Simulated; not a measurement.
Question: SnS in space group Pnma (No. 62; Sn on 4c, S on 4c) is relaxed with DFT-PBE with PAW potentials. What lattice parameters of the conventional cell result?

Answer: a = 11.457 Å, b = 4.024 Å, c = 4.452 Å.

Question: Give the free coordinates with the occupied sites.

Answer: In one choice of origin and axes:

```csv
atom,site,symmetry,x,y,z
Sn,4c,.m.,0.1218,0.2500,0.1297
S,4c,.m.,0.3498,0.2500,0.0225
```

Question: Is it a metal or does it have a gap at this level?

Answer: A gap of 0.93 eV, indirect.

Measured, for comparison: gap (eV) 1.08 [compiled measured gap; temperature not stated; as given in Manish Kothakonda, Aaron D. Kaplan, Eric B. Isaacs et al., ACS Materials Au (2022), arXiv:2208.02841] against 0.93 (no spin–orbit coupling). The calculation is for a static lattice.

The PBE relaxation kept the symmetry of its start. A crystal of weakly bound layers computed without a dispersion correction: the cell and the soft elastic constants depend strongly on that. Scalar-relativistic: spin–orbit coupling is off unless named, which matters more the heavier the elements.

Potentials: the earlier of the program's two PAW sets.
